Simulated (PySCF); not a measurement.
# AlCl (SMILES [Al][Cl]): r2SCAN/aug-cc-pVTZ

Aim: the vertical singlet–triplet gap of AlCl at r2SCAN/aug-cc-pVTZ, from 2 runs. Input form: a Python script.

Program for the calculation: PySCF 2.14.0.

1 further run of the same task is left out (set aside as unsound or not needed). Runs told in other sessions of the task aren't counted.

**Experimental background.**

For the free AlCl molecule, ultraviolet absorption in laser-ablated gas cooled by helium puts the A¹Π(v′=0) ← X¹Σ⁺(v=0) Q branch of Al³⁵Cl, a peak of overlapping lines, at 38237.4877 ± 0.0005 cm⁻¹ [1]. Laser-induced fluorescence in a cryogenic buffer-gas beam used the same Q transitions, at a nominal wavelength of 261.5 nm [2]. A Dunham fit to the absorption data, which cover only the 0–0 and 1–1 bands, gives a minimum-to-minimum energy Tₑ of 38253.22 ± 0.02 cm⁻¹ [1]. The Q-branch peak lies about 16 cm⁻¹ below this, chiefly because the zero-point energy is smaller in the A state.

For the A state, the fit gives harmonic frequencies ωₑ of 452.54 ± 0.05 cm⁻¹ (Al³⁵Cl) and 447.19 ± 0.05 cm⁻¹ (Al³⁷Cl) [1]; anharmonicity puts the fundamentals about 11 cm⁻¹ lower. The rotational constants Bₑ are 0.24535 ± 0.00002 and 0.23958 ± 0.00002 cm⁻¹, respectively [1]. The equilibrium bond length is reported as 2.1220 Å [1], but Bₑ implies a bond about 0.002 Å longer, so the third decimal is doubtful.

For the a³Π₁ state, two experimental Tₑ values quoted from earlier work are 24593.84 and 24855.46 cm⁻¹ [1]. Their difference is close to the zero-point energy of the triplet state, so the higher value may refer to its v=0 level, counted from the ground-state minimum, rather than to its own minimum. The same two experiments give a³Π₁–a³Π₀ splittings of 65.84 and 62.36 cm⁻¹, and a³Π₂–a³Π₁ splittings of 64.16 and 64.29 cm⁻¹ [1]; the spread is thus much larger for the lower interval.

Sources

[1] "Spectroscopy on the $A^1\Pi \leftarrow X^1\Sigma^+$ Transition of Buffer-Gas Cooled AlCl" (2021, arXiv:2105.01211)
[2] "Low Duty Cycle Pulsed UV Technique for Spectroscopy of Aluminum Monochloride" (2024, arXiv:2406.03483)

This is context; the session makes no direct comparison.

## 1. The structure to begin with

AlCl: 2 atoms, total charge 0, spin state singlet. SMILES: `[Al][Cl]`. Geometry: the measured bond length.

Bond lengths: Al1–Cl2 2.130 Å.

## 2. A single-point energy at r2SCAN/aug-cc-pVTZ

Contents of input.py:

```python
from pyscf import gto, dft

molecule = gto.Mole()
molecule.atom = '''
Al     0.000000     0.000000     0.000000
Cl     0.000000     0.000000     2.130113
'''
molecule.max_memory = 1860
molecule.verbose = 4
molecule.basis = 'aug-cc-pvtz'
molecule.charge = 0
molecule.build()

ks = dft.RKS(molecule, xc='r2scan')
ks.grids.level = 5
ks.conv_tol = 1e-10
ks.kernel()
if not ks.converged:
    ks = ks.newton().run(ks.mo_coeff, ks.mo_occ)

e_tot = ks.e_tot
print(f'total energy: {e_tot:.8f} hartree')
```

Command:

```bash
$ OMP_NUM_THREADS=1 python input.py
```

Log:

```text
PySCF version 2.14.0

[INPUT] num. atoms = 2
[INPUT] num. electrons = 30
[INPUT] charge = 0
[INPUT] spin (= nelec alpha-beta = 2S) = 0
[INPUT] symmetry False subgroup None
[INPUT] Mole.unit = angstrom
[INPUT] Symbol           X                Y                Z      unit          X                Y                Z       unit  Magmom
[INPUT]  1 Al     0.000000000000   0.000000000000   0.000000000000 AA    0.000000000000   0.000000000000   0.000000000000 Bohr   0.0
[INPUT]  2 Cl     0.000000000000   0.000000000000   2.130113000000 AA    0.000000000000   0.000000000000   4.025330184376 Bohr   0.0

nuclear repulsion = 54.9023284742734
number of shells = 26
number of NR pGTOs = 150
number of NR cGTOs = 100
basis = aug-cc-pvtz
ecp = {}

[... 54 lines left out ...]
converged SCF energy = -702.649251899054
total energy: -702.64925190 hartree
```

It took 13 s on 1 thread of Arm Neoverse V2, shared host; peak memory 0.53 GiB.

## 3. The triplet at the same level

Contents of job.py:

```python
from pyscf import gto, dft

mol = gto.Mole()
mol.atom = '''
Al   0.000000   0.000000   0.000000
Cl   0.000000   0.000000   2.130113
'''
mol.basis = 'aug-cc-pvtz'
mol.max_memory = 1860
mol.verbose = 4
mol.spin = 2
mol.build()

mf = dft.UKS(mol)
mf.xc = 'r2scan'
mf.conv_tol = 1e-10
mf.grids.level = 5
mf.kernel()
if not mf.converged:
    mf = mf.newton().run(mf.mo_coeff, mf.mo_occ)

energy = mf.e_tot
print('E = %.10f Eh' % energy)
```

Command:

```bash
$ OMP_NUM_THREADS=1 python job.py
```

Log:

```text
PySCF version 2.14.0

[INPUT] num. atoms = 2
[INPUT] num. electrons = 30
[INPUT] charge = 0
[INPUT] spin (= nelec alpha-beta = 2S) = 2
[INPUT] symmetry False subgroup None
[INPUT] Mole.unit = angstrom
[INPUT] Symbol           X                Y                Z      unit          X                Y                Z       unit  Magmom
[INPUT]  1 Al     0.000000000000   0.000000000000   0.000000000000 AA    0.000000000000   0.000000000000   0.000000000000 Bohr   0.0
[INPUT]  2 Cl     0.000000000000   0.000000000000   2.130113000000 AA    0.000000000000   0.000000000000   4.025330184376 Bohr   0.0

nuclear repulsion = 54.9023284742734
number of shells = 26
number of NR pGTOs = 150
number of NR cGTOs = 100
basis = aug-cc-pvtz
ecp = {}

[... 35 lines left out ...]
[... the frontier-level lines of each cycle are left out ...]
[... 3 lines left out ...]
[... 5 lines left out ...]
[... 5 lines left out ...]
[... 5 lines left out ...]
[... 5 lines left out ...]
[... 5 lines left out ...]
[... 5 lines left out ...]
[... 5 lines left out ...]

cycle= 8 E= -702.553559567579  delta_E= -1.27e-08  |g|= 1.82e-05  |ddm|= 0.000201


cycle= 9 E= -702.553559568179  delta_E= -6e-10  |g|= 4.29e-06  |ddm|= 5.07e-05


cycle= 10 E= -702.553559568205  delta_E= -2.63e-11  |g|= 7.9e-07  |ddm|= 1.52e-05


Extra cycle  E= -702.553559568208  delta_E= -3.3e-12  |g|= 9.35e-07  |ddm|= 8.68e-06
converged SCF energy = -702.553559568208  <S^2> = 2.0025372  2S+1 = 3.001691
E = -702.5535595682 Eh
```

Wall time 26 s (1 thread of Arm Neoverse V2, shared host); peak memory 0.54 GiB.

## 4. What came out

At r2SCAN/aug-cc-pVTZ:

```
                                        quantity          value
                           singlet: total energy  -702.64925 Eh
                          singlet: dipole moment         1.32 D
                            singlet: HOMO energy       -6.21 eV
                            singlet: LUMO energy       -2.24 eV
                          singlet: HOMO–LUMO gap        3.98 eV
                           triplet: total energy  -702.55356 Eh
                          triplet: dipole moment         1.75 D
     triplet: HOMO energy (highest over α and β)       -3.62 eV
                                   triplet: ⟨S²⟩          2.003
vertical energy of the triplet above the singlet       2.604 eV
```

In words: At this shape the triplet lies 2.60 eV (60 kcal/mol) above the singlet.
